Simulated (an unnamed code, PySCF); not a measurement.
Species: C₄H₈O, charge 0, multiplicity 1. SMILES: CC(C)C=O
Coordinates optimised at B3LYP-D3(BJ)/def2-TZVP (unnamed code):
```
C
H 1 1.0995
C 1 1.5109 2 104.88
O 3 1.2031 1 125.47 2 120.13
H 3 1.1127 4 120.29 1 -179.51
C 1 1.5223 2 109.68 3 121.10
H 6 1.0896 1 111.26 2 -60.31
H 6 1.0910 7 108.64 1 -121.80
H 6 1.0910 7 107.43 8 -116.98
C 1 1.5357 2 107.29 3 -115.92
H 10 1.0904 1 110.34 2 -59.88
H 10 1.0919 11 107.93 1 -122.28
H 10 1.0920 11 108.02 12 -116.69
```

BP86/def2-SVP beside other levels, property by property. Conventions: spin-orbit terms left out; atomisation electronic, to ground-state atoms; frozen cores in correlated levels; open shells spin-unrestricted; non-relativistic; no dispersion term unless named. CBS marks a two-point X^-3 extrapolation of the correlation energy; Hartree-Fock from the larger set. [CCSD(T)-MP2]/basis is that difference in the basis named. Ab initio and DFT rows: single points at B3LYP-D3(BJ) geometries (unnamed code), with unscaled harmonic terms from B3LYP/6-31G* (unnamed code) at its own minima, enthalpies of formation by atomisation with measured atoms.

Measured values: CRC Handbook, as tabulated in the package chemicals; CRC Handbook, as tabulated in the package chemicals; G2/97 table in ASE (Curtiss et al.); they hold spin-orbit and core effects, anharmonicity and other conformers. Coupled cluster (unnamed code) is a level with limits of its own, used here on species with T1 under 0.025 (0.045 for open shells) and stable references: RI-MP2/CBS(cc-pVTZ,cc-pVQZ)+[CCSD(T)-MP2]/cc-pVTZ.

| property | BP86/def2-SVP (PySCF) | r2SCAN-D4/def2-TZVPD (unnamed code + dftd4) | PBE0/def2-TZVPD (unnamed code) | wB97X-V/def2-TZVPD (unnamed code) | to compare with |
|---|---|---|---|---|---|
| enthalpy of formation at 298 K (kcal/mol) | -93.1 | -51.1 | -51.5 | -49.4 | -51.6 measured |
| C-C bond dissociation enthalpy at 298 K, to C[CH]C + [CH]=O (CHO) (kcal/mol) | 76.9 | 74.5 | 77.3 | 81.1 | 83.1 measured |
| atomisation energy (kcal/mol) | 1310.6 | 1268.6 | 1268.9 | 1266.9 | 1266.8 coupled cluster |
| proton affinity at O (heteroatom site), enthalpy at 298 K, to CC(C)C=[OH+] (kcal/mol) | 191.9 | 192.0 | 192.0 | 191.1 | 189.4 coupled cluster |

As the rows show:
- enthalpy of formation at 298 K: BP86/def2-SVP lies 41.5 kcal/mol below the measured value.
- C-C bond dissociation enthalpy at 298 K, to C[CH]C + [CH]=O (CHO): BP86/def2-SVP lies 6.2 kcal/mol below the measured value.
- atomisation energy: BP86/def2-SVP lies 43.8 kcal/mol above coupled cluster.
- proton affinity at O (heteroatom site), enthalpy at 298 K, to CC(C)C=[OH+]: BP86/def2-SVP lies 2.5 kcal/mol above coupled cluster.

The properties are those with a value to compare with, at most eight drawn at random. No case is left out for the size of its miss. Left out are saddle points of the reference geometry, anions that the best level run finds unbound, excited spin states, species near biochemistry, 298 K rows of species without real B3LYP wavenumbers, cases with under five habitual levels, runs that failed or that the program found above a lower state of the same kind, table entries that another table contradicts, and a share of species set aside by lot.
